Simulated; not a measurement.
Q: Sr (fcc (Cu type), Fm-3m) is relaxed with PBEsol (plane waves, PAW). What lattice parameters of the conventional cell result?

A: a = 5.919 Å.

Measured, for comparison: a (Å) 6.045 [static lattice; 0 K; as given in Gábor I. Csonka, John P. Perdew, Adrienn Ruzsinszky et al., Physical Review B (2009), arXiv:0903.4037] against 5.919. The calculation is for a static lattice.

The cell was relaxed with PBEsol under the symmetry of its start.

Potentials: the later of the program's two PAW sets.
